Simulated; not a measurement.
## Data sheet: P (DFT)

P:
```xyz
4
Lattice="1.6559 -5.0862 0.0000 1.6559 5.0862 0.0000 0.0000 0.0000 4.1195" Properties=species:S:1:pos:R:3 pbc="T T T"
P      1.6559     1.0830     2.3509
P      1.6559    -1.0830     1.7686
P      1.6559    -4.0032     3.8283
P      1.6559     4.0032     0.2912
```

Space group Cmce (No. 64), black phosphorus; conventional cell a = 3.312 Å, b = 10.172 Å, c = 4.119 Å, α = β = γ = 90.00°.

Method: plane-wave PAW LDA. Geometry: relaxed at this level of theory. Other levels are named where they apply.

**Cell and energy**

```yaml
volume_per_atom: 17.35 Å³
density: 2.96 g/cm³
```

**Electronic structure**

```yaml
electronic_character: metallic (no gap)
Density of states at the Fermi level: 0.03 states/eV per atom (mean over ±0.08 eV)
```

Measured values beside these (the calculation is for a static lattice, so differences also hold thermal and zero-point effects unless the basis says static lattice):

| quantity | measured | LDA | basis and source |
|---|---|---|---|
| gap (eV) | 0.35 | 0.00 | temperature not stated; as given in arXiv:1807.05623 |
| V (Å³/atom) | 18.97 | 17.35 | temperature not stated; as given in S. Appalakondaiah, G. Vaitheeswaran, S. Lebègue et al., Physical Review B (2012), arXiv:1211.3512 |

The cell was relaxed with LDA under the symmetry of its start. A crystal of weakly bound layers computed without a dispersion correction: the cell and the soft elastic constants depend strongly on that.

Potentials: the earlier of the program's two PAW sets. The files were generated under PBE; for other functionals the program regenerates the frozen cores, and for LDA and PBEsol the local potential too.
